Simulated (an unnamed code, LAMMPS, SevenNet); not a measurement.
How well does each level of theory give the cohesive energy of fcc Sr?

Reference value: 1.73 eV/atom (measured, static lattice: zero-point vibration energy added; as tabulated in Mejia-Rodriguez and Trickey (2018), arXiv:1807.09216).

```json
[
 {"level (code)": "Lennard-Jones kanhaiya2021 (LAMMPS)", "value (eV/atom)": "1.18", "cell (Å³/atom)": "54.89", "error (eV/atom)": "-0.55"},
 {"level (code)": "SevenNet-0", "value (eV/atom)": "1.31", "cell (Å³/atom)": "54.90", "error (eV/atom)": "-0.42"},
 {"level (code)": "LDA (unnamed code)", "value (eV/atom)": "1.89", "cell (Å³/atom)": "48.59", "error (eV/atom)": "+0.16"},
 {"level (code)": "PBE (unnamed code)", "value (eV/atom)": "1.61", "cell (Å³/atom)": "54.81", "error (eV/atom)": "-0.12"},
 {"level (code)": "PBEsol (unnamed code)", "value (eV/atom)": "1.81", "cell (Å³/atom)": "51.93", "error (eV/atom)": "+0.08"},
 {"level (code)": "PBE-D3(BJ) (unnamed code)", "value (eV/atom)": "1.81", "cell (Å³/atom)": "52.18", "error (eV/atom)": "+0.08"},
 {"level (code)": "r²SCAN (unnamed code)", "value (eV/atom)": "1.79", "cell (Å³/atom)": "56.78", "error (eV/atom)": "+0.06"},
 {"level (code)": "B3LYP (VWN-RPA form) (unnamed code)", "value (eV/atom)": "0.90", "cell (Å³/atom)": "55.93", "error (eV/atom)": "-0.83"},
 {"level (code)": "Hartree–Fock (unnamed code)", "value (eV/atom)": "0.46", "cell (Å³/atom)": "68.79", "error (eV/atom)": "-1.27"}
]
```

Leaving aside SevenNet-0 (doubt noted below): Once the reference is moved by up to 0.03 eV/atom (a margin picked here for doubts on the reference and the settings) and values within 0.03 eV/atom count as equal, the nearest can be r²SCAN (+0.06 eV/atom), PBEsol (+0.08 eV/atom), PBE-D3(BJ) (+0.08 eV/atom) or PBE (-0.12 eV/atom). Of all the levels compared, Hartree–Fock (-1.27 eV/atom) misses by most. Within 0.2 eV/atom: LDA, PBE, PBEsol, PBE-D3(BJ), r²SCAN.

In the unnamed-code rows the free Sr atom is a closed shell without a moment, and spin–orbit coupling is left out.  SevenNet-0: free atoms can lie outside what these potentials were trained on. Hartree–Fock leaves out electron correlation: it binds the metal far too weakly, and its fcc cell is much larger than at the other levels. Each level is taken at its own relaxed cell. Cutoffs and k meshes differ between the levels. The unnamed code's density-functional and Hartree–Fock values are scalar-relativistic unless marked +SOC, with PAW data made under PBE.

Empirical potentials (Lennard-Jones kanhaiya2021) are fitted to chosen data: where that held the value shown, agreement is built in, and what lay outside the fit can be far off. Machine-learned potentials (SevenNet-0) are trained on DFT data: a solid inside that data is no test of them.

Differences are worked out from the printed values.
